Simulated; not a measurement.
We consider MgSiN₂ (Pna2₁, No. 33), described by PBE-D4 (PAW).

Settings: plane-wave cutoff 500 eV, 8×6×8 k mesh (along the axes of the cell as run), gaussian smearing 0.02 eV, scalar-relativistic PAW data made under PBE.

Cell (relaxed at this level):

```
MgN2Si
1.0
    5.27341     0.00000     0.00000
    0.00000     6.45639     0.00000
    0.00000     0.00000     4.99267
Mg Si N
4 4 8
Cartesian
  3.08011   5.66388   4.93625
  2.19330   0.79251   2.43991
  4.83001   2.43568   2.43991
  0.44340   4.02071   4.93625
  0.37178   0.81001  -0.00038
  4.90163   5.64638   2.49595
  2.26492   4.03821   2.49595
  3.00849   2.41818  -0.00038
  3.20781   5.45748   2.04434
  2.06560   0.99891   4.54068
  4.70231   2.22928   4.54068
  0.57110   4.22711   2.04434
  2.89512   2.60659   1.73709
  2.37829   3.84980   4.23343
  5.01500   5.83479   4.23343
  0.25842   0.62160   1.73709
```

Task: Give the computed band gap.

Result: 
band gap: 4.17 eV (on the SCF k mesh)

Measured, for comparison: band gap 5.6 ± 0.2 eV (room temperature, not corrected to a static lattice, soft X-ray absorption and emission; as tabulated in Fang (2021), arXiv:2108.07545). Computed (rounded) less measured: band gap -1.43 eV.

Note: a distance lies near a switch of the dispersion term, which can move the cell.

Static lattice: no zero-point or thermal effects.

The result took around 8 core-minutes (rough).

The program is a quantum-chemistry and plane-wave code.
